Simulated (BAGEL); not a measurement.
# C2H3N (isocyanomethane) at HF/6-31G(d) (density fitting with cc-pvqz-jkfit, spherical functions)

What is the vertical ionisation energy of C2H3N (isocyanomethane) at HF/6-31G* (density fitting with cc-pvqz-jkfit, spherical functions)? 

The calculation is run with BAGEL 1.2.2.

1 further run of the same task is left out (it didn't finish).

**What was measured.**

From NIST CCCBDB, for the gas: dipole moment 3.85 D.

How close the calculation comes is told below.

## Step 1: The system as given

The species is C2H3N (6 atoms), meant as a singlet with charge 0. As SMILES, `[C-]#[N+]C`. The shape is that of a PBE0-D4/def2-TZVP optimisation.

Bond lengths: C1–N2 1.164 Å, N2–C3 1.409 Å, C3–H4 1.091 Å, C3–H5 1.091 Å, C3–H6 1.091 Å. Angles: C1–N2–C3 180.0°, N2–C3–H4 109.9°, N2–C3–H5 109.9°, N2–C3–H6 109.9°, H4–C3–H5 109.1°, H4–C3–H6 109.1°, H5–C3–H6 109.1°.

## Step 2: The energy at HF/6-31G(d) (density fitting with cc-pvqz-jkfit, spherical functions)

The input, job.json:

```json
{ "bagel" : [

{
  "title" : "molecule",
  "basis" : "6-31gs.json",
  "df_basis" : "cc-pvqz-jkfit",
  "angstrom" : "true",
  "geometry" : [
    { "atom" : "C", "xyz" : [       0.799440,      -1.723200,       0.884040 ] },
    { "atom" : "N", "xyz" : [       0.355210,      -0.765800,       0.392860 ] },
    { "atom" : "C", "xyz" : [      -0.182520,       0.393390,      -0.201820 ] },
    { "atom" : "H", "xyz" : [      -1.130780,       0.156250,      -0.686030 ] },
    { "atom" : "H", "xyz" : [       0.510850,       0.783150,      -0.948300 ] },
    { "atom" : "H", "xyz" : [      -0.352210,       1.156210,       0.559240 ] }
  ]
},

{
  "title" : "hf"
},

{
  "title" : "print",
  "file" : "orbitals.molden",
  "orbitals" : "true"
}

]}
```

The basis set 6-31G* is read from a file made from the Basis Set Exchange's data (not shown).

The run is started by

```bash
$ BAGEL_NUM_THREADS=1 BAGEL job.json > job.out
```

The log of the run:

```text
* using 1 threads per process

  ===============================================================
  ===============================================================

  *** Geometry ***

  { "atom" : "C", "xyz" : [      1.510723,     -3.256376,      1.670593 ] },
  { "atom" : "N", "xyz" : [      0.671250,     -1.447152,      0.742398 ] },
  { "atom" : "C", "xyz" : [     -0.344913,      0.743399,     -0.381385 ] },
  { "atom" : "H", "xyz" : [     -2.136865,      0.295270,     -1.296409 ] },
  { "atom" : "H", "xyz" : [      0.965367,      1.479939,     -1.792027 ] },
  { "atom" : "H", "xyz" : [     -0.665580,      2.184920,      1.056810 ] },

  Number of auxiliary basis functions:      471

  Since a DF basis is specified, we compute 2- and 3-index integrals:
    o Being stored without compression. Storage requirement is 0.009 GB

  Number of basis functions:       48
  Number of electrons      :       22

    * METHOD: MOLECULE                             0.16

  *** RHF ***

  === Nuclear Repulsion ===
    60.3515969150

      * DIIS with orbital gradients will be used.

  === RHF iteration (6-31gs.json) ===
      0       -131.80506761          0.02147220           0.02
      1       -131.86652877          0.01374257           0.02
      2       -131.89095345          0.00327627           0.02
      3       -131.89285929          0.00060837           0.02
      4       -131.89295369          0.00015597           0.02
      5       -131.89296026          0.00004493           0.02
      6       -131.89296077          0.00001433           0.02
      7       -131.89296082          0.00000207           0.02
      8       -131.89296082          0.00000102           0.02
      9       -131.89296082          0.00000026           0.02
     10       -131.89296082          0.00000004           0.02
     11       -131.89296082          0.00000001           0.02
    * SCF iteration converged.

    * Permanent dipole moment:
           (    0.513102,    -1.106046,     0.567422) a.u.

    * METHOD: HF                                   0.26

    * METHOD: PRINT                                0.01

  ===============================================================
```

It took 0.56 s on 1 thread of Arm Neoverse V1, shared host; peak memory 0.084 GiB.

## Step 3: The doublet cation at the same level

The input, input.json:

```json
{ "bagel": [

{
  "title": "molecule",
  "basis": "6-31gs.json",
  "df_basis": "cc-pvqz-jkfit",
  "angstrom": true,
  "geometry": [
    { "atom": "C", "xyz": [       0.799440,      -1.723200,       0.884040 ] },
    { "atom": "N", "xyz": [       0.355210,      -0.765800,       0.392860 ] },
    { "atom": "C", "xyz": [      -0.182520,       0.393390,      -0.201820 ] },
    { "atom": "H", "xyz": [      -1.130780,       0.156250,      -0.686030 ] },
    { "atom": "H", "xyz": [       0.510850,       0.783150,      -0.948300 ] },
    { "atom": "H", "xyz": [      -0.352210,       1.156210,       0.559240 ] }
  ]
},

{ "title": "uhf", "charge": 1, "nopen": 1 },

{ "title": "print", "file": "orbitals.molden", "orbitals": true }

]}
```

The basis set 6-31G* is read from a file made from the Basis Set Exchange's data (not shown).

The run is started by

```bash
$ BAGEL_NUM_THREADS=1 BAGEL input.json > input.out
```

The log of the run:

```text
* using 1 threads per process

  ===============================================================
  ===============================================================

  *** Geometry ***

  { "atom" : "C", "xyz" : [      1.510723,     -3.256376,      1.670593 ] },
  { "atom" : "N", "xyz" : [      0.671250,     -1.447152,      0.742398 ] },
  { "atom" : "C", "xyz" : [     -0.344913,      0.743399,     -0.381385 ] },
  { "atom" : "H", "xyz" : [     -2.136865,      0.295270,     -1.296409 ] },
  { "atom" : "H", "xyz" : [      0.965367,      1.479939,     -1.792027 ] },
  { "atom" : "H", "xyz" : [     -0.665580,      2.184920,      1.056810 ] },

  Number of auxiliary basis functions:      471

  Since a DF basis is specified, we compute 2- and 3-index integrals:
    o Being stored without compression. Storage requirement is 0.009 GB

  Number of basis functions:       48
  Number of electrons      :       22

    * METHOD: MOLECULE                             0.16

  *** Open-shell HF ***

  === Nuclear Repulsion ===
    60.3515969150

      * DIIS with orbital gradients will be used.

  === UHF iteration (6-31gs.json) ===
      0       -131.37656553          0.04625036           0.03
      1       -131.44712772          0.04132195           0.03
      2       -131.46502918          0.03772493           0.03
      3       -131.51303953          0.00350784           0.03
      4       -131.51712078          0.00150203           0.03
      5       -131.51927451          0.00084947           0.03
      6       -131.52181443          0.00053485           0.03
      7       -131.52505239          0.00045562           0.03
      8       -131.52699300          0.00034374           0.03
      9       -131.52825482          0.00011377           0.03
     10       -131.52825635          0.00013157           0.03
     11       -131.52826189          0.00003380           0.03
     12       -131.52826597          0.00000523           0.03
     13       -131.52826606          0.00000194           0.03
     14       -131.52826614          0.00000079           0.03
     15       -131.52826616          0.00000034           0.03
     16       -131.52826616          0.00000012           0.03
     17       -131.52826616          0.00000004           0.03
     18       -131.52826616          0.00000002           0.03
     19       -131.52826616          0.00000001           0.03
     20       -131.52826616          0.00000001           0.03
    * SCF iteration converged.

    * S^2 (UHF) is 1.1655

    * Permanent dipole moment:
           (   -0.188873,     0.407009,    -0.208812) a.u.

    * METHOD: UHF                                  0.76

    * METHOD: PRINT                                0.01

  ===============================================================
```

Wall time 1.1 s (1 thread of Arm Neoverse V1, shared host); peak memory 0.084 GiB.

## Step 4: Outcome

At HF/6-31G* (density fitting with cc-pvqz-jkfit, spherical functions):

| quantity | value |
| --- | --- |
| singlet C2H3N: total energy | -131.89296 Eh |
| singlet C2H3N: dipole moment | 3.42 D |
| singlet C2H3N: HOMO energy | -12.60 eV |
| singlet C2H3N: LUMO energy | 5.59 eV |
| singlet C2H3N: HOMO–LUMO gap | 18.20 eV |
| doublet cation: total energy | -131.52827 Eh |
| doublet cation: ⟨S²⟩ | 1.165 |
| vertical ionisation energy (to the doublet cation) | 9.924 eV |

**Reading.** The vertical ionisation energy comes to 9.92 eV (229 kcal/mol). −ε(HOMO) before ionisation, 12.60 eV, is 2.68 eV above this ionisation energy. At HF/6-31G*: The measured dipole moment is 3.85 D (NIST CCCBDB); the computed value is 0.43 D (11 %) too low. ⟨S²⟩ (doublet cation) is 1.17 where a pure doublet has 0.75: the reference is spin-contaminated.
